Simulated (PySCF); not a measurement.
# HNO (nitroxyl) at SVWN5/def2-TZVPPD

Aim: the energy change on altering one bond length of HNO (nitroxyl) at SVWN5/def2-TZVPPD, from 2 runs. Input form: a Python script.

The calculation is run with PySCF 2.14.0.

5 further runs of the same task are left out: 5 set aside as unsound or not needed. Runs told in other sessions of the task aren't counted.

## Step 1: The structure to begin with

HNO has 3 atoms, charge 0, and is taken as a singlet. SMILES: `N=O`. The coordinates come from a GFN2-xTB relaxation.

Bond lengths: N1–O2 1.201 Å, N1–H3 1.062 Å. Angles: O2–N1–H3 112.4°.

## Step 2: The energy at SVWN5/def2-TZVPPD

Contents of job.py:

```python
from pyscf import gto, dft

mol = gto.M(
    atom='N -0.275940 0.297220 -0.114780; O 0.768580 0.418030 0.466150; H -0.492640 -0.715240 -0.351380',
    verbose=3,
    max_memory=1860,
    basis='def2-tzvppd',
)

mf = dft.RKS(mol, xc='svwn')
mf.grids.level = 5
mf.conv_tol = 1e-10
mf.kernel()
if not mf.converged:
    mf = mf.newton().run(mf.mo_coeff, mf.mo_occ)

etot = mf.e_tot
print('Final energy', etot)
```

The run is started by

```
OMP_NUM_THREADS=1 python job.py
```

Log:

```text
converged SCF energy = -129.552841963995
Final energy -129.55284196399475
```

Run time: 5.1 s. Hardware: 1 thread of Arm Neoverse V1, shared host; peak memory 0.31 GiB.

## Step 3: The distorted shape at the same level

Contents of run.py:

```python
from pyscf import gto, dft

system = gto.M(
    atom='''
N     -0.398602     1.135638    -0.082772
O      1.575255     1.363936     1.015027
H     -0.930955    -1.351608    -0.664012
''',
    unit='bohr',
    verbose=4,
    max_memory=1860,
    basis='def2-tzvppd',
    charge=0,
)

myscf = dft.RKS(system, xc='svwn')
myscf.grids.level = 5
myscf.conv_tol = 1e-10
myscf.kernel()
if not myscf.converged:
    myscf = myscf.newton().run(myscf.mo_coeff, myscf.mo_occ)

e_final = myscf.e_tot
print('E = %.10f Eh' % e_final)
```

The run is started by

```
OMP_NUM_THREADS=1 python run.py
```

Log:

```text
PySCF version 2.14.0

[INPUT] num. atoms = 3
[INPUT] num. electrons = 16
[INPUT] charge = 0
[INPUT] spin (= nelec alpha-beta = 2S) = 0
[INPUT] symmetry False subgroup None
[INPUT] Mole.unit = bohr
[INPUT] Symbol           X                Y                Z      unit          X                Y                Z       unit  Magmom
[INPUT]  1 N     -0.210931094627   0.600953749455  -0.043801056102 AA   -0.398602000000   1.135638000000  -0.082772000000 Bohr   0.0
[INPUT]  2 O      0.833589047388   0.721763848353   0.537129156868 AA    1.575255000000   1.363936000000   1.015027000000 Bohr   0.0
[INPUT]  3 H     -0.492640170392  -0.715240151697  -0.351380018177 AA   -0.930955000000  -1.351608000000  -0.664012000000 Bohr   0.0

nuclear repulsion = 29.3222842467562
number of shells = 34
number of NR pGTOs = 126
number of NR cGTOs = 94
basis = def2-tzvppd
ecp = {}

******** <class 'pyscf.dft.rks.RKS'> ********
method = RKS
initial guess = minao
damping factor = 0
level_shift factor = 0
DIIS = <class 'pyscf.scf.diis.CDIIS'>
diis_start_cycle = 1
diis_space = 8
diis_damp = 0
SCF conv_tol = 1e-10
SCF conv_tol_grad = None
SCF max_cycles = 50
direct_scf = True
direct_scf_tol = 1e-13
XC library pyscf.dft.libxc version 7.0.0
    S. Lehtola, C. Steigemann, M. J.T. Oliveira, and M. A.L. Marques.,  SoftwareX 7, 1–5 (2018)
XC functionals = svwn
    P. A. M. Dirac.,  Math. Proc. Cambridge Philos. Soc. 26, 376 (1930)
    F. Bloch.,  Z. Phys. 57, 545 (1929)
    S. H. Vosko, L. Wilk, and M. Nusair.,  Can. J. Phys. 58, 1200 (1980)
radial grids:
    Treutler-Ahlrichs [JCP 102, 346 (1995); DOI:10.1063/1.469408] (M4) radial grids

becke partition: Becke, JCP 88, 2547 (1988); DOI:10.1063/1.454033
pruning grids: <function nwchem_prune>
grids dens level: 5
symmetrized grids: False
atomic radii adjust function: <function treutler_atomic_radii_adjust>
small_rho_cutoff = 0
Set gradient conv threshold to 1e-05
Initial guess from minao.
tot grids = 108632
init E= -129.644704117022
  HOMO = -0.223559636292137  LUMO = -0.154702419124121  gap/eV = 1.87370
cycle= 1 E= -129.441261119452  delta_E= 0.203  |g|= 0.707  |ddm|= 1.42
  HOMO = -0.174295309264039  LUMO = -0.114761818499776  gap/eV = 1.61999
cycle= 2 E= -127.78438117124  delta_E= 1.66  |g|= 2.87  |ddm|= 1.66
  HOMO = -0.223785294387822  LUMO = -0.193538798170539  gap/eV = 0.82305
cycle= 3 E= -129.521813703087  delta_E= -1.74  |g|= 0.179  |ddm|=  1.5
  HOMO = -0.202441162312816  LUMO = -0.151935950576252  gap/eV = 1.37432
cycle= 4 E= -129.512825148497  delta_E= 0.00899  |g|= 0.248  |ddm|= 0.406
  HOMO = -0.217411371355845  LUMO = -0.178305607902984  gap/eV = 1.06412
cycle= 5 E= -129.53203590046  delta_E= -0.0192  |g|= 0.023  |ddm|= 0.24
  HOMO = -0.216198183061863  LUMO = -0.176925494395465  gap/eV = 1.06866
cycle= 6 E= -129.532138645776  delta_E= -0.000103  |g|= 0.00422  |ddm|= 0.0152
  HOMO = -0.216428978795492  LUMO = -0.177285790139055  gap/eV = 1.06514
cycle= 7 E= -129.532144854709  delta_E= -6.21e-06  |g|= 0.000388  |ddm|= 0.00514
  HOMO = -0.216506447345624  LUMO = -0.177333411148803  gap/eV = 1.06595
cycle= 8 E= -129.532144884906  delta_E= -3.02e-08  |g|= 0.000192  |ddm|= 0.000495
  HOMO = -0.216505240707304  LUMO = -0.177334851549182  gap/eV = 1.06588
cycle= 9 E= -129.532144895096  delta_E= -1.02e-08  |g|= 3.77e-05  |ddm|= 0.000147
  HOMO = -0.216506321916841  LUMO = -0.177336798909878  gap/eV = 1.06586
cycle= 10 E= -129.532144895389  delta_E= -2.93e-10  |g|= 6.61e-06  |ddm|= 2.9e-05
  HOMO = -0.21650590585365  LUMO = -0.177336078063049  gap/eV = 1.06587
cycle= 11 E= -129.532144895401  delta_E= -1.24e-11  |g|= 3.43e-07  |ddm|= 5.65e-06
  HOMO = -0.216505920844674  LUMO = -0.177336070501208  gap/eV = 1.06587
Extra cycle  E= -129.532144895401  delta_E= -1.14e-13  |g|= 6.29e-07  |ddm|= 5.5e-07
converged SCF energy = -129.532144895401
E = -129.5321448954 Eh
```

It took 5.4 s on 1 thread of Arm Neoverse V1, shared host; peak memory 0.31 GiB.

## Step 4: What came out

Level: SVWN5/def2-TZVPPD.

```
                                                         quantity          value
                                        first shape: total energy  -129.55284 Eh
                                       first shape: dipole moment         1.63 D
                                         first shape: HOMO energy       -5.53 eV
                                         first shape: LUMO energy       -4.65 eV
                                       first shape: HOMO–LUMO gap        0.88 eV
                                    distorted shape: total energy  -129.53214 Eh
                                   distorted shape: dipole moment         0.76 D
                                     distorted shape: HOMO energy       -5.89 eV
                                     distorted shape: LUMO energy       -4.83 eV
                                   distorted shape: HOMO–LUMO gap        1.07 eV
energy change with the N1–H3 bond stretched from 1.062 to 1.381 Å       0.563 eV
```

What this shows: With the N1–H3 bond stretched from 1.062 to 1.381 Å the energy rises by 0.56 eV (13.0 kcal/mol). The first shape isn't relaxed at this level, so the change isn't measured from a minimum. Mulliken charges (first shape) run from -0.20 on O2 to +0.18 on H3; in a basis this large or diffuse they mean little. Mulliken charges (distorted shape) run from -0.16 on O2 to +0.11 on H3; in a basis this large or diffuse they mean little.
